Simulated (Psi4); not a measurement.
# HCN (hydrogen cyanide) at PBE0/cc-pVTZ

What is the vertical singlet–triplet gap of HCN (hydrogen cyanide) at PBE0/cc-pVTZ? 

The calculation is run with Psi4 1.11.

**Experimental background.**

NIST CCCBDB quotes, for the gas: dipole moment 2.98 D.

How close the calculation comes is told below.

## Step 1: Starting point

The species is HCN (3 atoms), meant as a singlet with charge 0. SMILES: `C#N`. Geometry: relaxed at PBE0-D4/def2-TZVP.

Bond lengths: C1–N2 1.146 Å, C1–H3 1.069 Å. Angles: N2–C1–H3 180.0°.

## Step 2: A single-point energy at PBE0/cc-pVTZ

The input, input.in:

```
memory 1600 mb

molecule geom {
  0 1
  C     -0.005600    -0.024400    -0.005600
  N      0.252000     1.061000     0.255200
  H     -0.246400    -1.036600    -0.249500
  units angstrom
  symmetry c1
}

set basis cc-pVTZ
set reference rks
set puream true
set e_convergence 1e-09
set d_convergence 1e-08
set scf_type pk
set dft_radial_points 99
set dft_spherical_points 590

E, wfn = energy("pbe0", return_wfn=True)
oeprop(wfn, "LOWDIN_CHARGES", "WIBERG_LOWDIN_INDICES", "MAYER_INDICES")
print_variables()
```

Run with:

```
$ psi4 -i input.in -o input.out -n 1
```

input.out:

```text
[...]
  Running in c1 symmetry.
[...]
  Nuclear repulsion =   24.044168574042338
[...]
  Multiplicity = 1
[...]
  Nalpha       = 7
  Nbeta        = 7
[...]
    Number of basis functions: 74
[...]
   @RKS iter   1:   -93.22016731589601   -4.90180e-01   7.17682e-03 ADIIS/DIIS
[...]
   @RKS iter   9:   -93.34231110580841   -3.02549e-11   6.67642e-09 DIIS
[...]
    Orbital Energies [Eh]
    ---------------------
    Doubly Occupied:
       1A    -14.408658     2A    -10.278630     3A     -0.953817
       4A     -0.625652     5A     -0.401236     6A     -0.382094
       7A     -0.382094
[...]
  @RKS Final Energy:   -93.34231110580841
   => Energetics <=
    Nuclear Repulsion Energy =             24.0441685740423381
    One-Electron Energy =                -173.1308647003556302
    Two-Electron Energy =                  65.2230589697472141
    DFT Exchange-Correlation Energy =      -9.4786739492423351
    Empirical Dispersion Energy =           0.0000000000000000
    VV10 Nonlocal Energy =                  0.0000000000000000
    Total Energy =                        -93.3423111058084061
[...]
 Multipole Moments:
 ------------------------------------------------------------------------------------
     Multipole            Electronic (a.u.)      Nuclear  (a.u.)        Total (a.u.)
 ------------------------------------------------------------------------------------
 L = 1.  Multiply by 2.5417464519 to convert [e a0] to [Debye]
 Dipole X            :         -0.1105075            0.4862543            0.3757468
 Dipole Y            :          0.3274272           -1.4432382           -1.1158110
 Dipole Z            :         -0.0000000            0.0000000           -0.0000000
 Magnitude           :                                                    1.1773784
[...]
```

It took 18 s on 1 thread of AMD EPYC (Zen 3), shared host; peak memory 0.63 GiB.

## Step 3: The triplet at the same level

The input, run.py:

```python
import psi4

psi4.set_memory('1600 MB')
psi4.set_num_threads(1)
psi4.set_output_file('psi4.out', False)

m = psi4.geometry("""
0 3
C     -0.005600    -0.024400    -0.005600
N      0.252000     1.061000     0.255200
H     -0.246400    -1.036600    -0.249500
symmetry c1
no_reorient
no_com
""")

options = {'basis': 'cc-pVTZ', 'reference': 'uks', 'puream': True, 'e_convergence': 1e-09, 'd_convergence': 1e-08, 'scf_type': 'pk', 'dft_radial_points': 99, 'dft_spherical_points': 590, 'maxiter': 100}
psi4.set_options(options)

e_tot = psi4.energy("PBE0")
print(f'total energy {e_tot:.8f} hartree = {e_tot * 27.211386:.5f} eV')
```

Run with:

```
$ python run.py
```

psi4.out:

```text
[...]
  Running in c1 symmetry.
[...]
  Nuclear repulsion =   24.044168574042335
[...]
  Multiplicity = 3
[...]
  Nalpha       = 8
  Nbeta        = 6
[...]
    Number of basis functions: 74
[...]
   @UKS iter   1:   -92.94441931268349   -2.14432e-01   6.83373e-03 DIIS/ADIIS
[...]
   @UKS iter  14:   -93.05801352282027   -3.31113e-12   9.08523e-09 DIIS
[...]
   @S^2 Observed:                2.013557047E+00
[...]
    Orbital Energies [Eh]
    ---------------------
    Alpha Occupied:
       1A    -14.471463     2A    -10.279920     3A     -0.996636
       4A     -0.623564     5A     -0.538271     6A     -0.438829
       7A     -0.418780     8A     -0.113117
    Alpha Virtual:
       9A     -0.006239    10A      0.072348    11A      0.131482
      12A      0.300015    13A      0.309630    14A      0.315020
      15A      0.420742    16A      0.473023    17A      0.494471
      18A      0.502324    19A      0.641339    20A      0.644173
      21A      0.693787    22A      0.702000    23A      0.782252
      24A      0.919720    25A      1.144702    26A      1.146159
[...]
  @UKS Final Energy:   -93.05801352282027
   => Energetics <=
    Nuclear Repulsion Energy =             24.0441685740423345
    One-Electron Energy =                -172.5864208472897303
    Two-Electron Energy =                  64.9729749296665631
    DFT Exchange-Correlation Energy =      -9.4887361792394547
    Empirical Dispersion Energy =           0.0000000000000000
    VV10 Nonlocal Energy =                  0.0000000000000000
    Total Energy =                        -93.0580135228202749
[...]
 Multipole Moments:
 ------------------------------------------------------------------------------------
     Multipole            Electronic (a.u.)      Nuclear  (a.u.)        Total (a.u.)
 ------------------------------------------------------------------------------------
 L = 1.  Multiply by 2.5417464519 to convert [e a0] to [Debye]
 Dipole X            :         -2.8459460            2.8043536           -0.0415924
 Dipole Y            :        -11.9721577           11.7994499           -0.1727078
 Dipole Z            :         -2.8830489            2.8408253           -0.0422236
 Magnitude           :                                                    0.1825945
[...]
```

The script printed:

```text
total energy -93.05801352 hartree = -2532.23753 eV
```

Wall time 33 s (1 thread of AMD EPYC (Zen 3), shared host); peak memory 0.62 GiB.

## Step 4: Outcome

At PBE0/cc-pVTZ:

```
                                        quantity         value
                           singlet: total energy  -93.34231 Eh
                          singlet: dipole moment        2.99 D
                            singlet: HOMO energy     -10.40 eV
                            singlet: LUMO energy       0.43 eV
                          singlet: HOMO–LUMO gap      10.83 eV
                           triplet: total energy  -93.05801 Eh
                          triplet: dipole moment        0.46 D
     triplet: HOMO energy (highest over α and β)      -3.08 eV
                                   triplet: ⟨S²⟩         2.014
vertical energy of the triplet above the singlet      7.736 eV
```

**Reading.** At this shape the triplet lies 7.74 eV (746 kJ/mol) above the singlet. At PBE0/cc-pVTZ: Experiment gives 2.98 D for the dipole moment (NIST CCCBDB), so the computed value is 0.01 D (0.4 %) too high.
